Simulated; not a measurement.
**Mg₂+ (doublet): inputs that go wrong at distance Mg1–Mg2 = 3.042 Å**

5 inputs are run for Mg₂+ (doublet) as typed; the log has to tell whether the result can be used and what must change.

Method: the settings change from run to run; program: unnamed code, Gaussian basis.

37 further runs of the same task are left out: 32 that didn't finish, 5 set aside as unsound or not needed.

**1. What is computed**

The geometry derives from a PBE0/def2-TZVP stationary point (not a proven minimum). One bond is set to the value named and the two fragments are kept rigid.

2 atoms, charge 1, spin multiplicity 2.

Atoms are counted from 1 here; the program's logs count them from 0.

No contacts short enough for the rule that draws bonds.

Geometry (Å):

```xyz
2

Mg    0.0000    0.0000    0.0000
Mg    0.0000    0.0000    3.0420
```

**2. Try 1**

in.yaml reads:

```yaml
crystal:
  periodic: [false, false, false]
  atoms:
    - {symbol: Mg, position_ang: [0.000000, 0.000000, 0.000000]}
    - {symbol: Mg, position_ang: [0.000000, 0.000000, 3.042000]}
basis:
  gaussian: {orbitals: pcseg-2}
total_charge: 1
magnetization: {spin_polarized: false, initial_magnetization: 1}
hamiltonian: {pseudopotentials: {relativity: none}}
correlation: {method: sc_nevpt2, electrons: outside_noble_gas, active_space: {window: {electrons: 1, orbitals: 8}, states: [{multiplicity: 2, weights: [1, 1, 0.5]}]}}
accuracy: high
scf: {lower_state_search: off}
output: {forces: true}
```

On the command line:

```sh
$ dft run in.yaml --threads 1 --pin off --events-out ev --progress --plain --max-ram 2393MiB
```

The log of the run:

```text
Functional definition: HF
  name "HF"
  cite "Fock, Z. Phys. 61, 126 (1930) doi:10.1007/BF01340294"
  parent pbe
  exchange = exact_x
  correlation = 0
these checks for a lower state are left out or cut short: stability, starts, cluster_reference, orbital_swaps, neighbouring_geometries, increment
608 factors; integrals over basis functions are off by at most 3.6e-9 eV
mean field evaluation 1: about -10857.1312 eV, gradient 2.6e0 eV
mean field evaluation 2: about -10857.1428 eV, gradient 2.6e0 eV
mean field evaluation 4: about -10857.2344 eV, gradient 1.1e-1 eV
mean field evaluation 8: about -10857.2348 eV, gradient 3.6e-2 eV
mean field evaluation 16: about -10857.2348 eV, gradient 5.0e-6 eV
mean field -10857.23478190 eV, -398.9960189368 hartree, gradient 1.1e-8 eV, S^2 0.750000; 0 other end points of the search recorded, 0 dependent functions left out
reference -10857.23478190 eV, -398.9960189368 hartree; 12, 11 occupied and 26, 27 virtual orbitals, 608 factors
state -10857.23068306 eV, -398.9958683073 hartree
state -10854.75283965 eV, -398.9048092415 hartree
state -10854.75263238 eV, -398.9048016245 hartree
state -10857.23068306 eV, -398.9958683073 hartree; corrected -10858.06756609 eV, -399.0266231914 hartree
state -10854.75283965 eV, -398.9048092415 hartree; corrected -10855.60678525 eV, -398.9361911633 hartree
state -10854.75263238 eV, -398.9048016245 hartree; corrected -10855.60615838 eV, -398.9361681264 hartree
WARN: 5 active orbitals are nearly empty or full. The corrections depend on them more than the energy does, and are more stable in an active space without them
the calculation of the forces begins
Error: an active orbital is full or empty, and SC-NEVPT2 has no forces then: leave it out of the active space
```

Run time: 0.85 s. Hardware: 1 thread of Arm Neoverse V2, shared host.

Diagnosis: The run stopped with an error. It says: «an active orbital is full or empty, and SC-NEVPT2 has no forces then: leave it out of the active space». Cure: drop the forces, or choose an active space whose orbitals are all partly filled.

**3. Try 2**

in.yaml reads:

```yaml
crystal:
  periodic: [false, false, false]
  atoms:
    - {symbol: Mg, position_ang: [0.000000, 0.000000, 0.000000]}
    - {symbol: Mg, position_ang: [0.000000, 0.000000, 3.042000]}
basis:
  gaussian: {orbitals: def2-mTZVP, point_charges: [{charge: 0.50, position_ang: [4.051, -0.628, -0.155]}]}
total_charge: 1
magnetization: {spin_polarized: false, initial_magnetization: 1}
correlation: {method: sc_nevpt2, electrons: valence, active_space: {window: {electrons: 1, orbitals: 4}, states: [{multiplicity: 2, weights: [1, 0.5]}]}}
output: {forces: true}
```

Same command.

The log of the run:

```text
Functional definition: HF
  name "HF"
  cite "Fock, Z. Phys. 61, 126 (1930) doi:10.1007/BF01340294"
  parent pbe
  exchange = exact_x
  correlation = 0
500 factors; integrals over basis functions are off by at most 1.6e-7 eV
mean field evaluation 1: about -10855.6772 eV, gradient 2.4e0 eV
mean field evaluation 2: about -10855.6961 eV, gradient 2.5e0 eV
mean field evaluation 4: about -10855.7699 eV, gradient 1.2e-1 eV
mean field evaluation 8: about -10855.7727 eV, gradient 6.8e-5 eV
mean field evaluation 16: about -10855.7698 eV, gradient 1.3e-1 eV
mean field -10855.77269040 eV, -398.9422880652 hartree, gradient 5.5e-6 eV, S^2 0.750000; 2 other end points of the search recorded, 0 dependent functions left out
reference -10855.77269040 eV, -398.9422880652 hartree; 12, 11 occupied and 16, 17 virtual orbitals, 500 factors
state -10855.76869647 eV, -398.9421412908 hartree
state -10851.64880001 eV, -398.7907378886 hartree
state -10855.76869647 eV, -398.9421412908 hartree; corrected -10860.37993789 eV, -399.1116012877 hartree
state -10851.64880001 eV, -398.7907378886 hartree; corrected -10856.47803748 eV, -398.9682090924 hartree
WARN: 2 active orbitals are nearly empty or full. The corrections depend on them more than the energy does, and are more stable in an active space without them
the calculation of the forces begins
Error: an active orbital is full or empty, and SC-NEVPT2 has no forces then: leave it out of the active space
```

It took 0.39 s on 1 thread of Arm Neoverse V2, shared host.

**Diagnosis.** The run stopped with an error. It says: «an active orbital is full or empty, and SC-NEVPT2 has no forces then: leave it out of the active space». Cure: drop the forces, or choose an active space whose orbitals are all partly filled.

**4. Try 3**

in.yaml reads:

```yaml
crystal:
  periodic: [false, false, false]
  atoms:
    - {symbol: Mg, position_ang: [0.000000, 0.000000, 0.000000]}
    - {symbol: Mg, position_ang: [0.000000, 0.000000, 3.042000]}
basis:
  gaussian: {orbitals: def2-SVPD}
total_charge: 1
magnetization: {spin_polarized: false, initial_magnetization: 1}
correlation: {method: sc_nevpt2, electrons: valence, active_space: {window: {electrons: 40, orbitals: 30}}}
```

The command is unchanged.

The log of the run:

```text
Functional definition: HF
  name "HF"
  cite "Fock, Z. Phys. 61, 126 (1930) doi:10.1007/BF01340294"
  parent pbe
  exchange = exact_x
  correlation = 0
310 factors; integrals over basis functions are off by at most 7.2e-4 eV
mean field evaluation 1: about -10853.4017 eV, gradient 2.1e0 eV
mean field evaluation 2: about -10853.4415 eV, gradient 2.4e0 eV
mean field evaluation 4: about -10853.5417 eV, gradient 1.2e-1 eV
mean field evaluation 8: about -10853.5434 eV, gradient 5.8e-7 eV
mean field evaluation 16: about -10853.5467 eV, gradient 9.0e-2 eV
mean field evaluation 32: about -10853.4017 eV, gradient 2.1e0 eV
mean field -10853.54902895 eV, -398.8605700143 hartree, gradient 2.8e-6 eV, S^2 0.750000; 4 other end points of the search recorded, 0 dependent functions left out
reference -10853.54339284 eV, -398.8603628908 hartree; 12, 11 occupied and 30, 31 virtual orbitals, 310 factors
Error: 40 electrons in 30 orbitals form no window around the highest filled level of the reference
```

Wall time 0.3 s (1 thread of Arm Neoverse V2, shared host).

What is wrong: The run stopped with an error. The active window can't be built from these electrons and orbitals. Cure: choose counts that fit the spin, the electrons and the basis.

**5. Try 4**

in.yaml reads:

```yaml
crystal:
  periodic: [false, false, false]
  atoms:
    - {symbol: Mg, position_ang: [0.000000, 0.000000, 0.000000]}
    - {symbol: Mg, position_ang: [0.000000, 0.000000, 3.042000]}
basis:
  gaussian: {orbitals: 6-31G}
total_charge: 1
magnetization: {spin_polarized: false, initial_magnetization: 1}
correlation: {method: fic_mrcisd_q, electrons: outside_noble_gas, active_space: {window: {electrons: 3, orbitals: 3}, places: [1, 2]}}
```

The command is unchanged.

The log of the run:

```text
Error: invalid value for `correlation.active_space`: name one of window, places and ras
```

Wall time 0.03 s (1 thread of Arm Neoverse V2, shared host).

What is wrong: The run was refused. The active space is defined twice. Cure: keep one definition.

**6. Try 5**

in.yaml reads:

```yaml
crystal:
  periodic: [false, false, false]
  atoms:
    - {symbol: Mg, position_ang: [0.000000, 0.000000, 0.000000]}
    - {symbol: Mg, position_ang: [0.000000, 0.000000, 3.042000]}
basis:
  gaussian: {orbitals: STO-3G}
total_charge: 1
magnetization: {spin_polarized: false, initial_magnetization: 1}
correlation: {method: ccsd_t, electrons: valence, diis_vectors: 12}
nroots: 3
```

Same command.

The log of the run:

```text
Error: YAML parse error: error: line 11 column 1: unknown field `nroots`, expected one of crystal, accuracy, basis, kpoints, hamiltonian, magnetization, projection, total_charge, correlation, batch, efield, external_charges, scf, relax, neb, saddle, md, ramp, phonons, dielectric, real_time, elastic, magnetic_configurations, gw, evaluate, workflow, output, checkpoint, execution
  --> <input>:11:1
   |
 9 | magnetization: {spin_polarized: false, initial_magnetization: 1}
10 | correlation: {method: ccsd_t, electrons: valence, diis_vectors: 1…
11 | nroots: 3
   | ^ unknown field `nroots`, expected one of crystal, accuracy, basis, kpoints, hamiltonian, magnetization, projection, total_charge, correlation, batch, efield, external_charges, scf, relax, neb, saddle, md, ramp, phonons, dielectric, real_time, elastic, magnetic_configurations, gw, evaluate, workflow, output, checkpoint, execution
```

It took 0.03 s on 1 thread of Arm Neoverse V2, shared host.

What is wrong: The run was refused. The input holds a key that the program doesn't read here. To mend it, remove it or spell it as the reference does.

**7. How the runs ended**

```
try                    level                ended                                                                                                   cause    time
  1      NEVPT2(1,8)/pcseg-2  stopped by an error  an active orbital is full or empty, and SC-NEVPT2 has no forces then: leave it out of the active space  0.85 s
  2   NEVPT2(1,4)/def2-mTZVP  stopped by an error  an active orbital is full or empty, and SC-NEVPT2 has no forces then: leave it out of the active space  0.39 s
  3  NEVPT2(40,30)/def2-SVPD  stopped by an error                                      the active window can't be built from these electrons and orbitals   0.3 s
  4      MRCISD+Q(3,3)/6-31G              refused                                                                       the active space is defined twice  0.03 s
  5   CCSD(T) on ROHF/STO-3G              refused                                                the input holds a key that the program doesn't read here  0.03 s
```

3 stopped by an error, 2 refused.
